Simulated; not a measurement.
# CH6FN2P: single points with varied inputs, part 2 of 2

Gaussian basis; the settings change from run to run.

**7. r2SCAN0/aug-pcseg-2**

Set apart from the defaults: multiplicity 3, density fitting with def2-universal-jkfit, D3(BJ) dispersion.

in.yaml reads:

```yaml
crystal:
  periodic: [false, false, false]
  atoms:
    - {symbol: N, position_ang: [-1.130314, 1.295410, 0.935972]}
    - {symbol: P, position_ang: [-0.801225, -0.338119, 1.215969]}
    - {symbol: N, position_ang: [0.615221, -0.810190, 0.370560]}
    - {symbol: C, position_ang: [0.800047, -0.656164, -1.009608]}
    - {symbol: F, position_ang: [0.992463, 0.684270, -1.392681]}
    - {symbol: H, position_ang: [-0.807353, 1.923776, 1.654522]}
    - {symbol: H, position_ang: [-0.993394, 1.684615, 0.014048]}
    - {symbol: H, position_ang: [-1.667718, -0.848518, 0.215686]}
    - {symbol: H, position_ang: [1.463420, -0.800310, 0.916197]}
    - {symbol: H, position_ang: [-0.090340, -0.994583, -1.545593]}
    - {symbol: H, position_ang: [1.684593, -1.197088, -1.354469]}
basis:
  gaussian: {orbitals: aug-pcseg-2, fitting: {mean_field: def2-universal-jkfit}}
magnetization: {spin_polarized: true, initial_magnetization: 2}
hamiltonian: {xc: {name: r2SCAN0}, dispersion: d3bj}
```

Command:

```bash
$ dft run in.yaml --threads 4 --pin off --events-out ev --progress --plain --max-ram 10444MiB
```

What it wrote (excerpt; [...] marks lines left out):

```text
Warning: the engine holds no damping parameters fitted to this dispersion correction and functional, so the run takes those fitted to r2scan0 beside the three-body term, which d3bj leaves out (hamiltonian.dispersion, under Limitations)
Functional definition: r2SCAN0
  name "r2SCAN0"
  cite "Bursch, Neugebauer, Ehlert & Grimme, J. Chem. Phys. 156, 134105 (2022) doi:10.1063/5.0086040"
  cite "Furness, Kaplan, Ning, Perdew & Sun, J. Phys. Chem. Lett. 11, 8208 (2020) doi:10.1021/acs.jpclett.0c02405"
  cite "Furness, Kaplan, Ning, Perdew & Sun, J. Phys. Chem. Lett. 11, 9248 (2020) doi:10.1021/acs.jpclett.0c03077"
  parent r2scan
[...]
542 factors; integrals over basis functions are off by at most 1.2e0 eV
[...]
mean field -16114.09720487 eV, -592.1821497514 hartree, gradient 3.5e-5 eV, S^2 2.006334; 2 other end points of the search recorded, 0 dependent functions left out
reference -16114.09724425 eV, -592.1821511989 hartree; 26, 24 occupied and 346, 348 virtual orbitals, 542 factors
Total energy: -16114.17020629 eV, -592.1848325044 hartree
```

Run time: 8 s. Hardware: 4 threads of AMD EPYC 9R45, shared host; peak memory 0.94 GiB.

⟨S²⟩ 2.006.

**8. wB97X/cc-pVDZ**

Set apart from the defaults: coordinates scaled by 0.92, a point charge of 0.50 e beside it.

in.yaml reads:

```yaml
crystal:
  periodic: [false, false, false]
  atoms:
    - {symbol: N, position_ang: [-1.039889, 1.191777, 0.861094]}
    - {symbol: P, position_ang: [-0.737127, -0.311069, 1.118691]}
    - {symbol: N, position_ang: [0.566003, -0.745375, 0.340915]}
    - {symbol: C, position_ang: [0.736043, -0.603670, -0.928839]}
    - {symbol: F, position_ang: [0.913066, 0.629529, -1.281266]}
    - {symbol: H, position_ang: [-0.742765, 1.769874, 1.522160]}
    - {symbol: H, position_ang: [-0.913922, 1.549846, 0.012924]}
    - {symbol: H, position_ang: [-1.534301, -0.780636, 0.198431]}
    - {symbol: H, position_ang: [1.346346, -0.736285, 0.842901]}
    - {symbol: H, position_ang: [-0.083113, -0.915016, -1.421946]}
    - {symbol: H, position_ang: [1.549826, -1.101321, -1.246112]}
basis:
  gaussian: {orbitals: cc-pVDZ, point_charges: [{charge: 0.50, position_ang: [4.508, 0.406, 0.771]}]}
hamiltonian: {xc: {name: wB97X}}
```

Launched as before.

What it wrote (excerpt; [...] marks lines left out):

```text
Functional definition: wB97X
  name "wB97X"
  cite "Chai & Head-Gordon, J. Chem. Phys. 128, 084106 (2008) doi:10.1063/1.2834918"
  cite "Becke, J. Chem. Phys. 107, 8554 (1997) doi:10.1063/1.475007"
[...]
  # The coefficients of nought are those of the uniform gas.
[...]
      + exact_x_lr(omega)
[...]
      + integral(e_c_pw_opposite_spin*poly(b97_u_opposite, 1, cos1, cos2, cos3, cos4))
978 factors; integrals over basis functions are off by at most 1.1e-3 eV
293 factors; integrals over basis functions are off by at most 4.0e-6 eV
[...]
mean field -16115.99338481 eV, -592.2518330792 hartree, gradient 2.3e-5 eV, S^2 0.000000; 0 other end points of the search recorded, 0 dependent functions left out
reference -16115.99335954 eV, -592.2518321506 hartree; 25, 25 occupied and 79, 79 virtual orbitals, 978 factors
Total energy: -16115.99335954 eV, -592.2518321506 hartree
```

It took 1.1 s on 4 threads of AMD EPYC 9R45, shared host; peak memory 0.29 GiB.

**9. PBEsol/aug-cc-pVTZ**

Options: D3(BJ) with three-body dispersion, relativity set to none, the search for lower states set to off.

in.yaml reads:

```yaml
crystal:
  periodic: [false, false, false]
  atoms:
    - {symbol: N, position_ang: [-1.130314, 1.295410, 0.935972]}
    - {symbol: P, position_ang: [-0.801225, -0.338119, 1.215969]}
    - {symbol: N, position_ang: [0.615221, -0.810190, 0.370560]}
    - {symbol: C, position_ang: [0.800047, -0.656164, -1.009608]}
    - {symbol: F, position_ang: [0.992463, 0.684270, -1.392681]}
    - {symbol: H, position_ang: [-0.807353, 1.923776, 1.654522]}
    - {symbol: H, position_ang: [-0.993394, 1.684615, 0.014048]}
    - {symbol: H, position_ang: [-1.667718, -0.848518, 0.215686]}
    - {symbol: H, position_ang: [1.463420, -0.800310, 0.916197]}
    - {symbol: H, position_ang: [-0.090340, -0.994583, -1.545593]}
    - {symbol: H, position_ang: [1.684593, -1.197088, -1.354469]}
basis:
  gaussian: {orbitals: aug-cc-pVTZ}
hamiltonian: {xc: {name: PBEsol}, dispersion: d3bjatm, pseudopotentials: {relativity: none}}
scf: {lower_state_search: off}
output: {forces: true}
```

Same command.

What it wrote (excerpt; [...] marks lines left out):

```text
Functional definition: PBEsol
  name "PBEsol"
  cite "Perdew et al., Phys. Rev. Lett. 100, 136406 (2008) doi:10.1103/PhysRevLett.100.136406"
  cite "Perdew, Burke & Ernzerhof, Phys. Rev. Lett. 77, 3865 (1996) doi:10.1103/PhysRevLett.77.3865"
  parent pbesol
[...]
1528 factors; their error is unknown
[...]
mean field -16072.25383105 eV, -590.6444341263 hartree, gradient 4.7e-6 eV, S^2 0.000000; 0 other end points of the search recorded, 0 dependent functions left out
[...]
reference -16072.25389320 eV, -590.6444364101 hartree; 25, 25 occupied and 347, 347 virtual orbitals, 1528 factors
Total energy: -16072.34008301 eV, -590.6476038272 hartree
Atom 0 at    -1.130314     1.295410     0.935972 Å, force    -0.305786    -0.006894     0.017594 eV/Å
Atom 1 at    -0.801225    -0.338119     1.215969 Å, force    -0.072314    -0.209774     0.590408 eV/Å
Atom 2 at     0.615221    -0.810190     0.370560 Å, force    -0.045410    -0.157235    -0.319283 eV/Å
Atom 3 at     0.800047    -0.656164    -1.009608 Å, force    -0.018494    -0.125306     0.251937 eV/Å
Atom 4 at     0.992463     0.684270    -1.392681 Å, force     0.060751     0.483185    -0.159469 eV/Å
Atom 5 at    -0.807353     1.923776     1.654522 Å, force     0.140818     0.287913     0.341270 eV/Å
Atom 6 at    -0.993394     1.684615     0.014048 Å, force     0.056567     0.190340    -0.444851 eV/Å
Atom 7 at    -1.667718    -0.848518     0.215686 Å, force    -0.179618    -0.120304    -0.274711 eV/Å
Atom 8 at     1.463420    -0.800310     0.916197 Å, force     0.396440    -0.020458     0.279197 eV/Å
Atom 9 at    -0.090340    -0.994583    -1.545593 Å, force    -0.325852    -0.128217    -0.167018 eV/Å
Atom 10 at     1.684593    -1.197088    -1.354469 Å, force     0.292897    -0.193251    -0.115075 eV/Å
Dipole moment:     0.223252    -0.031419    -0.052277 e Å
Checks for a lower state left out: stability, starts, cluster_reference, orbital_swaps, neighbouring_geometries, increment
```

It took 1.6 s on 4 threads of AMD EPYC 9R45, shared host; peak memory 0.67 GiB.

Largest force 0.631 eV/Å, dipole 1.11 D.

**10. r2SCAN/cc-pVTZ**

Set apart from the defaults: a grid of angular degree 23, D3(BJ) dispersion.

in.yaml: that of step 9 with these lines changed.

```diff
@@ -15,5 +15,4 @@
 basis:
-  gaussian: {orbitals: aug-cc-pVTZ}
-hamiltonian: {xc: {name: PBEsol}, dispersion: d3bjatm, pseudopotentials: {relativity: none}}
-scf: {lower_state_search: off}
+  gaussian: {orbitals: cc-pVTZ, final_grid: {core_spheres: 8, valence_spheres: 7, degree: 23}}
+hamiltonian: {xc: {name: r2SCAN}, dispersion: d3bj}
 output: {forces: true}
```

Launched as before.

What it wrote (excerpt; [...] marks lines left out):

```text
Warning: the engine holds no damping parameters fitted to this dispersion correction and functional, so the run takes those fitted to r2scan beside the three-body term, which d3bj leaves out (hamiltonian.dispersion, under Limitations)
Functional definition: r2SCAN
  name "r2SCAN"
  cite "Furness, Kaplan, Ning, Perdew & Sun, J. Phys. Chem. Lett. 11, 8208 (2020) doi:10.1021/acs.jpclett.0c02405"
  cite "Furness, Kaplan, Ning, Perdew & Sun, J. Phys. Chem. Lett. 11, 9248 (2020) doi:10.1021/acs.jpclett.0c03077"
  parent r2scan
[...]
1285 factors; their error is unknown
[...]
mean field -16119.70381456 eV, -592.3881888573 hartree, gradient 1.1e-5 eV, S^2 0.000000; 0 other end points of the search recorded, 0 dependent functions left out
[...]
reference -16119.70382646 eV, -592.3881892947 hartree; 25, 25 occupied and 213, 213 virtual orbitals, 1285 factors
Total energy: -16119.76804918 eV, -592.3905494363 hartree
Atom 0 at    -1.130314     1.295410     0.935972 Å, force    -0.146804     0.301273    -0.020687 eV/Å
Atom 1 at    -0.801225    -0.338119     1.215969 Å, force    -0.145717    -0.174488     0.284949 eV/Å
Atom 2 at     0.615221    -0.810190     0.370560 Å, force     0.212804    -0.199136     0.016820 eV/Å
Atom 3 at     0.800047    -0.656164    -1.009608 Å, force    -0.014597    -0.315280    -0.113596 eV/Å
Atom 4 at     0.992463     0.684270    -1.392681 Å, force     0.047006     0.377654    -0.096652 eV/Å
Atom 5 at    -0.807353     1.923776     1.654522 Å, force     0.032543     0.016468    -0.008810 eV/Å
Atom 6 at    -0.993394     1.684615     0.014048 Å, force     0.023148     0.015820    -0.025133 eV/Å
Atom 7 at    -1.667718    -0.848518     0.215686 Å, force    -0.044040    -0.031283    -0.075163 eV/Å
Atom 8 at     1.463420    -0.800310     0.916197 Å, force     0.041567     0.018570     0.014821 eV/Å
Atom 9 at    -0.090340    -0.994583    -1.545593 Å, force    -0.012191    -0.002954     0.017249 eV/Å
Atom 10 at     1.684593    -1.197088    -1.354469 Å, force     0.006281    -0.006644     0.006202 eV/Å
Dipole moment:     0.232904    -0.017848    -0.054931 e Å
```

It took 0.95 s on 4 threads of AMD EPYC 9R45, shared host; peak memory 0.31 GiB.

Largest force 0.393 eV/Å, dipole 1.15 D.

**11. The runs in one table**

```csv
level,charge,multiplicity,geometry,functions,energy (eV),time
wPBEh/def2-SVP,1,2,shaken,104,-16084.775,4.7 s
B3LYP/cc-pVDZ,0,1,relaxed,104,-16121.513,0.75 s
B97/def2-SVP,0,1,relaxed,104,-16109.020,1.1 s
PBE0/def2-SVP,0,1,shaken,104,-16099.988,0.9 s
r2SCAN0/pcseg-2,1,2,shaken,238,-16082.197,11 s
r2SCAN0/aug-pcseg-2,0,3,relaxed,372,-16114.170,8 s
wB97X/cc-pVDZ,0,1,"scaled, point charge",104,-16115.993,1.1 s
PBEsol/aug-cc-pVTZ,0,1,relaxed,372,-16072.340,1.6 s
r2SCAN/cc-pVTZ,0,1,relaxed,238,-16119.768,0.95 s
```

**12. Summary of results**

The summary covers parts 1 to 2.

| quantity | value |
| --- | --- |
| runs | 9 |
| quickest | B3LYP/cc-pVDZ, 0.75 s |
| slowest | r2SCAN0/pcseg-2, 11 s |
| spread of total energies, same state and geometry | 49.2 eV |
| dipole, same state and geometry | 1.11 to 1.17 D |

What this shows: r2SCAN0/pcseg-2 took 14 times as long as B3LYP/cc-pVDZ. The jobs differ in tasks and options as well as level. Total energies at one charge and spin differ by 49 eV between levels, so only differences within one level mean anything. At the PBE0-D4/def2-TZVP geometry and in the same state, runs without warnings or point charges leave forces up to 0.80 eV/Å (B97/def2-SVP), against 10.3 eV/Å where the atoms were moved. At that geometry and state the dipole changes by 5 % between the lowest and highest value.
